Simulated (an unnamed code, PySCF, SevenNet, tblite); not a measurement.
# Zinc-blende AlAs, lattice constant a

Reference value: 5.649 Å (measured, static lattice: zero-point anharmonic expansion removed; as tabulated in Mejia-Rodriguez and Trickey (2018), arXiv:1807.09216).

Problem. What do IPEA1-xTB, SevenNet-0, LDA, PBE, rVV10, HSE06, Hartree–Fock, MP2, CCSD give, and how far is each from the reference?

Solution. 
```csv
level (code),value (Å),error (%)
IPEA1-xTB (tblite),5.581,-1.20
SevenNet-0,5.728,+1.40
LDA (unnamed code),5.629,-0.35
PBE (unnamed code),5.728,+1.40
rVV10 (unnamed code),5.751,+1.81
HSE06 (unnamed code),5.682,+0.58
Hartree–Fock (unnamed code),5.745,+1.70
MP2 (PySCF),5.620 ± 0.02,-0.51
CCSD (PySCF),5.644 ± 0.02,-0.09
```

Leaving aside IPEA1-xTB (doubt noted below): Of the ranked levels CCSD (-0.09 %) comes nearest by its central value, but the bars of ± 0.02 Å leave its order against LDA and MP2 open. Farthest off among them: rVV10 (+1.81 %). Within 2 %: SevenNet-0, LDA, PBE, rVV10, HSE06, Hartree–Fock, MP2, CCSD.

A ± on a computed value is a rough bar: the spread of its extrapolation, a floor set from checks against published values, or a statistical error. IPEA1-xTB: this parameter set was refitted to ionisation energies, not structures. IPEA1-xTB: the run uses a supercell at the zone centre in place of a k mesh. Cutoffs and k meshes differ between the levels. The unnamed code's density-functional and Hartree–Fock values are scalar-relativistic unless marked +SOC, with PAW data made under PBE.

Machine-learned potentials (SevenNet-0) are trained on DFT data: a solid inside that data is no test of them.

Differences are worked out from the printed values.

The unnamed code is a first-principles code.
